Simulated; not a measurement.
**O₂ (triplet): PBE, BLYP, r2SCAN, B97M-V, PBE0, B3LYP over vertical spin and charge gaps, def2-QZVPP**

How well do these functionals follow the top wave-function level for O₂ (triplet) over vertical spin and charge gaps?

Computed with an electronic-structure code, Gaussian basis. Level: def2-QZVPP, all electrons in the functionals.

The runs, in order: PBE, BLYP, r2SCAN, B97M-V, PBE0, B3LYP, at charge 0, triplet; charge 0, singlet; charge 0, quintet; charge 1, doublet; charge 1, quartet.

2 further runs of the same task are left out: 2 set aside as unsound or not needed.

### Step 1. The geometry

The geometry is a PBE0/def2-TZVP stationary point (not a proven minimum).

2 atoms, charge 0, spin multiplicity 3.

Atoms are counted from 1 here; the program's logs count them from 0.

Bond lengths: O1–O2 1.193 Å.

Geometry (Å):

```xyz
2
charge 0, multiplicity 3
O     0.0000    0.0000    0.0000
O     0.0000    0.0000    1.1928
```

No dispersion term is added; B97M-V holds VV10 nonlocal correlation. B3LYP takes the VWN-RPA correlation.

The geometry shown and the zero of energy belong to the point charge 0, triplet. The yardstick, UCCSD(T), and other wave-function levels (R restricted, U unrestricted, valence and pair active spaces) come from earlier runs.

### Step 2. PBE, charge 0, triplet

Contents of in.yaml:

```yaml
crystal:
  periodic: [false, false, false]
  atoms:
    - {symbol: O, position_ang: [0.000000, 0.000000, 0.000000]}
    - {symbol: O, position_ang: [0.000000, 0.000000, 1.192820]}
basis:
  gaussian: {orbitals: "def2-QZVPP.json"}
magnetization: {spin_polarized: true, initial_magnetization: 2}
hamiltonian: {xc: {name: PBE}}
output: {orbitals: {seedname: orbitals}}
```

Launch:

```
$ dft run in.yaml --threads 1 --pin off --events-out ev --progress --plain --max-ram 2393MiB
```

Output:

```text
Functional definition: PBE
  name "PBE"
  cite "Perdew, Burke & Ernzerhof, Phys. Rev. Lett. 77, 3865 (1996) doi:10.1103/PhysRevLett.77.3865"
  parent pbe
  parameter kappa = 0.804
  parameter beta = 0.06672455060314922
  exchange = pbe_x(kappa = kappa, mu = beta*pi^2/3)
  correlation = pbe_c(beta = beta)
356 factors; their error is unknown
mean field evaluation 1: about -4087.9382 eV, gradient 1.6e1 eV
mean field evaluation 2: about -4087.9830 eV, gradient 1.5e1 eV
mean field evaluation 4: about -4088.6830 eV, gradient 3.3e-1 eV
mean field evaluation 8: about -4088.6781 eV, gradient 7.8e-4 eV
mean field -4088.67811397 eV, -150.2561492829 hartree, gradient 5.7e-6 eV, S^2 2.004439; 0 other end points of the search recorded, 0 dependent functions left out
reference -4088.67813356 eV, -150.2561500028 hartree; 9, 7 occupied and 105, 107 virtual orbitals, 356 factors
Total energy: -4088.67813356 eV, -150.2561500028 hartree
```

It took 1.1 s on 1 thread of Intel Xeon Platinum 8375C at 2.90GHz, shared host.

From the report: ⟨S²⟩ of the determinant 2.004 (pure triplet: 2.00).

### Step 3. PBE, charge 0, singlet

in.yaml: that of step 2 with these lines changed.

```diff
@@ -7,3 +7,3 @@
   gaussian: {orbitals: "def2-QZVPP.json"}
-magnetization: {spin_polarized: true, initial_magnetization: 2}
+magnetization: {spin_polarized: true, initial_magnetization: 0}
 hamiltonian: {xc: {name: PBE}}
```

Same command.

Output, shortened:

```text
Functional definition: PBE
  name "PBE"
  cite "Perdew, Burke & Ernzerhof, Phys. Rev. Lett. 77, 3865 (1996) doi:10.1103/PhysRevLett.77.3865"
  parent pbe
[...]
356 factors; their error is unknown
[...]
mean field -4088.29615095 eV, -150.2421124006 hartree, gradient 5.5e-6 eV, S^2 1.002616; 5 other end points of the search recorded, 0 dependent functions left out
reference -4088.29617051 eV, -150.2421131197 hartree; 8, 8 occupied and 106, 106 virtual orbitals, 356 factors
Total energy: -4088.29617051 eV, -150.2421131197 hartree
```

It took 4 s on 1 thread of Intel Xeon Platinum 8375C at 2.90GHz, shared host.

From the report: ⟨S²⟩ of the determinant 1.003 (pure singlet: 0.00). The determinant is far from a pure spin state, so its energy mixes those of several spin states (harmless only where they are near-degenerate, as at dissociation).

From charge 0, triplet: +36.9 kJ/mol.

### Step 4. PBE, charge 0, quintet

in.yaml: that of step 3 with these lines changed.

```diff
@@ -7,3 +7,3 @@
   gaussian: {orbitals: "def2-QZVPP.json"}
-magnetization: {spin_polarized: true, initial_magnetization: 0}
+magnetization: {spin_polarized: true, initial_magnetization: 4}
 hamiltonian: {xc: {name: PBE}}
```

The command is unchanged.

Output, shortened:

```text
Functional definition: PBE
  name "PBE"
  cite "Perdew, Burke & Ernzerhof, Phys. Rev. Lett. 77, 3865 (1996) doi:10.1103/PhysRevLett.77.3865"
  parent pbe
[...]
356 factors; their error is unknown
[...]
a density is far from that of the atoms, so the factors are made again for it
779 factors; integrals over basis functions are off by at most 1.2e-3 eV
mean field -4074.56394359 eV, -149.7374630881 hartree, gradient 8.8e-6 eV, S^2 6.004209; 0 other end points of the search recorded, 0 dependent functions left out
reference -4074.56396886 eV, -149.7374640169 hartree; 10, 6 occupied and 104, 108 virtual orbitals, 779 factors
Total energy: -4074.56396886 eV, -149.7374640169 hartree
```

Wall time 4.6 s (1 thread of Intel Xeon Platinum 8375C at 2.90GHz, shared host).

From the report: ⟨S²⟩ of the determinant 6.004 (pure quintet: 6.00).

From charge 0, triplet: +1361.8 kJ/mol.

### Step 5. PBE, charge 1, doublet

in.yaml: that of step 4 with these lines changed.

```diff
@@ -7,3 +7,4 @@
   gaussian: {orbitals: "def2-QZVPP.json"}
-magnetization: {spin_polarized: true, initial_magnetization: 4}
+total_charge: 1
+magnetization: {spin_polarized: true, initial_magnetization: 1}
 hamiltonian: {xc: {name: PBE}}
```

The command is unchanged.

Output, shortened:

```text
Functional definition: PBE
  name "PBE"
  cite "Perdew, Burke & Ernzerhof, Phys. Rev. Lett. 77, 3865 (1996) doi:10.1103/PhysRevLett.77.3865"
  parent pbe
[...]
356 factors; their error is unknown
[...]
mean field -4076.26706611 eV, -149.8000516864 hartree, gradient 5.4e-6 eV, S^2 0.751515; 2 other end points of the search recorded, 0 dependent functions left out
reference -4076.26708414 eV, -149.8000523492 hartree; 8, 7 occupied and 106, 107 virtual orbitals, 356 factors
Total energy: -4076.26708414 eV, -149.8000523492 hartree
```

It took 1.6 s on 1 thread of Intel Xeon Platinum 8375C at 2.90GHz, shared host.

From the report: ⟨S²⟩ of the determinant 0.752 (pure doublet: 0.75).

From charge 0, triplet: +1197.5 kJ/mol.

### Step 6. PBE, charge 1, quartet

in.yaml: that of step 5 with these lines changed.

```diff
@@ -8,3 +8,3 @@
 total_charge: 1
-magnetization: {spin_polarized: true, initial_magnetization: 1}
+magnetization: {spin_polarized: true, initial_magnetization: 3}
 hamiltonian: {xc: {name: PBE}}
```

The command is unchanged.

Output, shortened:

```text
Functional definition: PBE
  name "PBE"
  cite "Perdew, Burke & Ernzerhof, Phys. Rev. Lett. 77, 3865 (1996) doi:10.1103/PhysRevLett.77.3865"
  parent pbe
[...]
356 factors; their error is unknown
[...]
mean field -4071.47934520 eV, -149.6241061881 hartree, gradient 8.3e-6 eV, S^2 3.755937; 7 other end points of the search recorded, 0 dependent functions left out
reference -4071.47936399 eV, -149.6241068788 hartree; 9, 6 occupied and 105, 108 virtual orbitals, 356 factors
Total energy: -4071.47936399 eV, -149.6241068788 hartree
```

It took 3.2 s on 1 thread of Intel Xeon Platinum 8375C at 2.90GHz, shared host.

From the report: ⟨S²⟩ of the determinant 3.756 (pure quartet: 3.75).

From charge 0, triplet: +1659.4 kJ/mol.

### Step 7. BLYP, charge 0, triplet

Contents of in.yaml:

```yaml
crystal:
  periodic: [false, false, false]
  atoms:
    - {symbol: O, position_ang: [0.000000, 0.000000, 0.000000]}
    - {symbol: O, position_ang: [0.000000, 0.000000, 1.192820]}
basis:
  gaussian: {orbitals: "def2-QZVPP.json"}
magnetization: {spin_polarized: true, initial_magnetization: 2}
hamiltonian: {xc: {name: BLYP}}
```

Launched as before.

Output, shortened:

```text
Functional definition: BLYP
  name "BLYP"
  cite "Becke, Phys. Rev. A 38, 3098 (1988) doi:10.1103/PhysRevA.38.3098"
  cite "Lee, Yang & Parr, Phys. Rev. B 37, 785 (1988) doi:10.1103/PhysRevB.37.785"
[...]
356 factors; their error is unknown
[...]
mean field -4092.43386885 eV, -150.3941707289 hartree, gradient 4.6e-6 eV, S^2 2.005026; 0 other end points of the search recorded, 0 dependent functions left out
reference -4092.43406218 eV, -150.3941778335 hartree; 9, 7 occupied and 105, 107 virtual orbitals, 356 factors
Total energy: -4092.43406218 eV, -150.3941778335 hartree
```

It took 0.91 s on 1 thread of Intel Xeon Platinum 8375C at 2.90GHz, shared host.

From the report: ⟨S²⟩ of the determinant 2.005 (pure triplet: 2.00).

### Step 8. BLYP, charge 0, singlet

in.yaml: that of step 7 with these lines changed.

```diff
@@ -7,3 +7,3 @@
   gaussian: {orbitals: "def2-QZVPP.json"}
-magnetization: {spin_polarized: true, initial_magnetization: 2}
+magnetization: {spin_polarized: true, initial_magnetization: 0}
 hamiltonian: {xc: {name: BLYP}}
```

Same command.

Output, shortened:

```text
Functional definition: BLYP
  name "BLYP"
  cite "Becke, Phys. Rev. A 38, 3098 (1988) doi:10.1103/PhysRevA.38.3098"
  cite "Lee, Yang & Parr, Phys. Rev. B 37, 785 (1988) doi:10.1103/PhysRevB.37.785"
[...]
356 factors; their error is unknown
[...]
mean field -4092.05570776 eV, -150.3802735651 hartree, gradient 4.4e-6 eV, S^2 1.002751; 5 other end points of the search recorded, 0 dependent functions left out
reference -4092.05590397 eV, -150.3802807757 hartree; 8, 8 occupied and 106, 106 virtual orbitals, 356 factors
Total energy: -4092.05590397 eV, -150.3802807757 hartree
```

Wall time 4.8 s (1 thread of Intel Xeon Platinum 8375C at 2.90GHz, shared host).

From the report: ⟨S²⟩ of the determinant 1.003 (pure singlet: 0.00). The determinant is far from a pure spin state, so its energy mixes those of several spin states (harmless only where they are near-degenerate, as at dissociation).

From charge 0, triplet: +36.5 kJ/mol.

### Step 9. BLYP, charge 0, quintet

in.yaml: that of step 8 with these lines changed.

```diff
@@ -7,3 +7,3 @@
   gaussian: {orbitals: "def2-QZVPP.json"}
-magnetization: {spin_polarized: true, initial_magnetization: 0}
+magnetization: {spin_polarized: true, initial_magnetization: 4}
 hamiltonian: {xc: {name: BLYP}}
```

Launched as before.

Output, shortened:

```text
Functional definition: BLYP
  name "BLYP"
  cite "Becke, Phys. Rev. A 38, 3098 (1988) doi:10.1103/PhysRevA.38.3098"
  cite "Lee, Yang & Parr, Phys. Rev. B 37, 785 (1988) doi:10.1103/PhysRevB.37.785"
[...]
356 factors; their error is unknown
[...]
a density is far from that of the atoms, so the factors are made again for it
779 factors; integrals over basis functions are off by at most 1.2e-3 eV
mean field -4078.32199021 eV, -149.8755687544 hartree, gradient 7.8e-6 eV, S^2 6.004675; 0 other end points of the search recorded, 0 dependent functions left out
reference -4078.32221605 eV, -149.8755770538 hartree; 10, 6 occupied and 104, 108 virtual orbitals, 779 factors
Total energy: -4078.32221605 eV, -149.8755770538 hartree
```

Run time: 4 s. Hardware: 1 thread of Intel Xeon Platinum 8375C at 2.90GHz, shared host.

From the report: ⟨S²⟩ of the determinant 6.005 (pure quintet: 6.00).

From charge 0, triplet: +1361.6 kJ/mol.

### Step 10. BLYP, charge 1, doublet

in.yaml: that of step 9 with these lines changed.

```diff
@@ -7,3 +7,4 @@
   gaussian: {orbitals: "def2-QZVPP.json"}
-magnetization: {spin_polarized: true, initial_magnetization: 4}
+total_charge: 1
+magnetization: {spin_polarized: true, initial_magnetization: 1}
 hamiltonian: {xc: {name: BLYP}}
```

The command is unchanged.

Output, shortened:

```text
Functional definition: BLYP
  name "BLYP"
  cite "Becke, Phys. Rev. A 38, 3098 (1988) doi:10.1103/PhysRevA.38.3098"
  cite "Lee, Yang & Parr, Phys. Rev. B 37, 785 (1988) doi:10.1103/PhysRevB.37.785"
[...]
356 factors; their error is unknown
[...]
mean field -4080.05719247 eV, -149.9393362610 hartree, gradient 1.2e-5 eV, S^2 0.751660; 2 other end points of the search recorded, 0 dependent functions left out
reference -4080.05735832 eV, -149.9393423561 hartree; 8, 7 occupied and 106, 107 virtual orbitals, 356 factors
Total energy: -4080.05735832 eV, -149.9393423561 hartree
```

It took 1.4 s on 1 thread of Intel Xeon Platinum 8375C at 2.90GHz, shared host.

From the report: ⟨S²⟩ of the determinant 0.752 (pure doublet: 0.75).

From charge 0, triplet: +1194.2 kJ/mol.

### Step 11. BLYP, charge 1, quartet

in.yaml: that of step 10 with these lines changed.

```diff
@@ -8,3 +8,3 @@
 total_charge: 1
-magnetization: {spin_polarized: true, initial_magnetization: 1}
+magnetization: {spin_polarized: true, initial_magnetization: 3}
 hamiltonian: {xc: {name: BLYP}}
```

Launched as before.

Output, shortened:

```text
Functional definition: BLYP
  name "BLYP"
  cite "Becke, Phys. Rev. A 38, 3098 (1988) doi:10.1103/PhysRevA.38.3098"
  cite "Lee, Yang & Parr, Phys. Rev. B 37, 785 (1988) doi:10.1103/PhysRevB.37.785"
[...]
356 factors; their error is unknown
[...]
mean field -4075.25670378 eV, -149.7629215558 hartree, gradient 1.6e-6 eV, S^2 3.755847; 7 other end points of the search recorded, 0 dependent functions left out
reference -4075.25687028 eV, -149.7629276743 hartree; 9, 6 occupied and 105, 108 virtual orbitals, 356 factors
Total energy: -4075.25687028 eV, -149.7629276743 hartree
```

Wall time 3.1 s (1 thread of Intel Xeon Platinum 8375C at 2.90GHz, shared host).

From the report: ⟨S²⟩ of the determinant 3.756 (pure quartet: 3.75).

From charge 0, triplet: +1657.3 kJ/mol.

### Step 12. r2SCAN, charge 0, triplet

Contents of in.yaml:

```yaml
crystal:
  periodic: [false, false, false]
  atoms:
    - {symbol: O, position_ang: [0.000000, 0.000000, 0.000000]}
    - {symbol: O, position_ang: [0.000000, 0.000000, 1.192820]}
basis:
  gaussian: {orbitals: "def2-QZVPP.json"}
magnetization: {spin_polarized: true, initial_magnetization: 2}
hamiltonian: {xc: {name: r2SCAN}}
```

Launched as before.

Output, shortened:

```text
Functional definition: r2SCAN
  name "r2SCAN"
  cite "Furness, Kaplan, Ning, Perdew & Sun, J. Phys. Chem. Lett. 11, 8208 (2020) doi:10.1021/acs.jpclett.0c02405"
  cite "Furness, Kaplan, Ning, Perdew & Sun, J. Phys. Chem. Lett. 11, 9248 (2020) doi:10.1021/acs.jpclett.0c03077"
  parent r2scan
[...]
356 factors; their error is unknown
[...]
mean field -4090.72344306 eV, -150.3313137405 hartree, gradient 3.9e-5 eV, S^2 2.010228; 0 other end points of the search recorded, 0 dependent functions left out
reference -4090.72344934 eV, -150.3313139712 hartree; 9, 7 occupied and 105, 107 virtual orbitals, 356 factors
Total energy: -4090.72344934 eV, -150.3313139712 hartree
```

Run time: 2 s. Hardware: 1 thread of Intel Xeon Platinum 8375C at 2.90GHz, shared host.

From the report: ⟨S²⟩ of the determinant 2.010 (pure triplet: 2.00).

### Step 13. r2SCAN, charge 0, singlet

in.yaml: that of step 12 with these lines changed.

```diff
@@ -7,3 +7,3 @@
   gaussian: {orbitals: "def2-QZVPP.json"}
-magnetization: {spin_polarized: true, initial_magnetization: 2}
+magnetization: {spin_polarized: true, initial_magnetization: 0}
 hamiltonian: {xc: {name: r2SCAN}}
```

The command is unchanged.

Output, shortened:

```text
Functional definition: r2SCAN
  name "r2SCAN"
  cite "Furness, Kaplan, Ning, Perdew & Sun, J. Phys. Chem. Lett. 11, 8208 (2020) doi:10.1021/acs.jpclett.0c02405"
  cite "Furness, Kaplan, Ning, Perdew & Sun, J. Phys. Chem. Lett. 11, 9248 (2020) doi:10.1021/acs.jpclett.0c03077"
  parent r2scan
[...]
356 factors; their error is unknown
[...]
mean field -4090.22749540 eV, -150.3130880001 hartree, gradient 2.3e-5 eV, S^2 1.005846; 5 other end points of the search recorded, 0 dependent functions left out
reference -4090.22750169 eV, -150.3130882312 hartree; 8, 8 occupied and 106, 106 virtual orbitals, 356 factors
Total energy: -4090.22750169 eV, -150.3130882312 hartree
```

It took 8.5 s on 1 thread of Intel Xeon Platinum 8375C at 2.90GHz, shared host.

From the report: ⟨S²⟩ of the determinant 1.006 (pure singlet: 0.00). The determinant is far from a pure spin state, so its energy mixes those of several spin states (harmless only where they are near-degenerate, as at dissociation).

From charge 0, triplet: +47.9 kJ/mol.

### Step 14. r2SCAN, charge 0, quintet

in.yaml: that of step 13 with these lines changed.

```diff
@@ -7,3 +7,3 @@
   gaussian: {orbitals: "def2-QZVPP.json"}
-magnetization: {spin_polarized: true, initial_magnetization: 0}
+magnetization: {spin_polarized: true, initial_magnetization: 4}
 hamiltonian: {xc: {name: r2SCAN}}
```

Same command.

Output, shortened:

```text
Functional definition: r2SCAN
  name "r2SCAN"
  cite "Furness, Kaplan, Ning, Perdew & Sun, J. Phys. Chem. Lett. 11, 8208 (2020) doi:10.1021/acs.jpclett.0c02405"
  cite "Furness, Kaplan, Ning, Perdew & Sun, J. Phys. Chem. Lett. 11, 9248 (2020) doi:10.1021/acs.jpclett.0c03077"
  parent r2scan
[...]
356 factors; their error is unknown
[...]
a density is far from that of the atoms, so the factors are made again for it
779 factors; integrals over basis functions are off by at most 1.2e-3 eV
[...]
mean field -4076.93311960 eV, -149.8245287009 hartree, gradient 1.8e-5 eV, S^2 6.009516; 0 other end points of the search recorded, 0 dependent functions left out
reference -4076.93312688 eV, -149.8245289682 hartree; 10, 6 occupied and 104, 108 virtual orbitals, 779 factors
Total energy: -4076.93312688 eV, -149.8245289682 hartree
```

Run time: 4.5 s. Hardware: 1 thread of Intel Xeon Platinum 8375C at 2.90GHz, shared host.

From the report: ⟨S²⟩ of the determinant 6.010 (pure quintet: 6.00).

From charge 0, triplet: +1330.6 kJ/mol.

### Step 15. r2SCAN, charge 1, doublet

in.yaml: that of step 14 with these lines changed.

```diff
@@ -7,3 +7,4 @@
   gaussian: {orbitals: "def2-QZVPP.json"}
-magnetization: {spin_polarized: true, initial_magnetization: 4}
+total_charge: 1
+magnetization: {spin_polarized: true, initial_magnetization: 1}
 hamiltonian: {xc: {name: r2SCAN}}
```

Launched as before.

Output, shortened:

```text
Functional definition: r2SCAN
  name "r2SCAN"
  cite "Furness, Kaplan, Ning, Perdew & Sun, J. Phys. Chem. Lett. 11, 8208 (2020) doi:10.1021/acs.jpclett.0c02405"
  cite "Furness, Kaplan, Ning, Perdew & Sun, J. Phys. Chem. Lett. 11, 9248 (2020) doi:10.1021/acs.jpclett.0c03077"
  parent r2scan
[...]
356 factors; their error is unknown
[...]
mean field -4077.95466637 eV, -149.8620698520 hartree, gradient 2.4e-5 eV, S^2 0.753425; 3 other end points of the search recorded, 0 dependent functions left out
reference -4077.95467182 eV, -149.8620700525 hartree; 8, 7 occupied and 106, 107 virtual orbitals, 356 factors
Total energy: -4077.95467182 eV, -149.8620700525 hartree
```

Wall time 3.2 s (1 thread of Intel Xeon Platinum 8375C at 2.90GHz, shared host).

From the report: ⟨S²⟩ of the determinant 0.753 (pure doublet: 0.75).

From charge 0, triplet: +1232.0 kJ/mol.

### Step 16. r2SCAN, charge 1, quartet

in.yaml: that of step 15 with these lines changed.

```diff
@@ -8,3 +8,3 @@
 total_charge: 1
-magnetization: {spin_polarized: true, initial_magnetization: 1}
+magnetization: {spin_polarized: true, initial_magnetization: 3}
 hamiltonian: {xc: {name: r2SCAN}}
```

Same command.

Output, shortened:

```text
Functional definition: r2SCAN
  name "r2SCAN"
  cite "Furness, Kaplan, Ning, Perdew & Sun, J. Phys. Chem. Lett. 11, 8208 (2020) doi:10.1021/acs.jpclett.0c02405"
  cite "Furness, Kaplan, Ning, Perdew & Sun, J. Phys. Chem. Lett. 11, 9248 (2020) doi:10.1021/acs.jpclett.0c03077"
  parent r2scan
[...]
356 factors; their error is unknown
[...]
mean field -4073.89661537 eV, -149.7129392287 hartree, gradient 1.4e-5 eV, S^2 3.762582; 2 other end points of the search recorded, 0 dependent functions left out
reference -4073.89662106 eV, -149.7129394376 hartree; 9, 6 occupied and 105, 108 virtual orbitals, 356 factors
Total energy: -4073.89662106 eV, -149.7129394376 hartree
```

Wall time 2.7 s (1 thread of Intel Xeon Platinum 8375C at 2.90GHz, shared host).

From the report: ⟨S²⟩ of the determinant 3.763 (pure quartet: 3.75).

From charge 0, triplet: +1623.5 kJ/mol.

### Step 17. B97M-V, charge 0, triplet

Contents of in.yaml:

```yaml
crystal:
  periodic: [false, false, false]
  atoms:
    - {symbol: O, position_ang: [0.000000, 0.000000, 0.000000]}
    - {symbol: O, position_ang: [0.000000, 0.000000, 1.192820]}
basis:
  gaussian: {orbitals: "def2-QZVPP.json"}
magnetization: {spin_polarized: true, initial_magnetization: 2}
hamiltonian: {xc: {name: B97M-V}}
```

Launched as before.

Output, shortened:

```text
Functional definition: B97M-V
  name "B97M-V"
  cite "Mardirossian & Head-Gordon, J. Chem. Phys. 142, 074111 (2015) doi:10.1063/1.4907719"
  cite "Becke, J. Chem. Phys. 107, 8554 (1997) doi:10.1063/1.475007"
  cite "Vydrov & Van Voorhis, J. Chem. Phys. 133, 244103 (2010) doi:10.1063/1.3521275"
  # Of w^i u^j: cxij and so on, Table III.
[...]
  gx(w, u) = cx00 + cx01*u + cx02*u^2 + (cx10 + cx11*u)*w
[...]
  gos(w, u) = cos00 + cos01*u + cos03*u^3 + cos10*w + cos32*w^3*u^2
[...]
      + integral(e_c_pw_mod_opposite_spin*gos(b97_w_opposite, b97_u_opposite)) + vv10(b, c)
356 factors; their error is unknown
[...]
mean field -4091.12585466 eV, -150.3461020940 hartree, gradient 1.1e-5 eV, S^2 2.009882; 0 other end points of the search recorded, 0 dependent functions left out
reference -4091.12588368 eV, -150.3461031606 hartree; 9, 7 occupied and 105, 107 virtual orbitals, 356 factors
Total energy: -4091.12588368 eV, -150.3461031606 hartree
```

Wall time 2.2 s (1 thread of Intel Xeon Platinum 8375C at 2.90GHz, shared host).

From the report: ⟨S²⟩ of the determinant 2.010 (pure triplet: 2.00).

(Continued in part 2 of 2.)
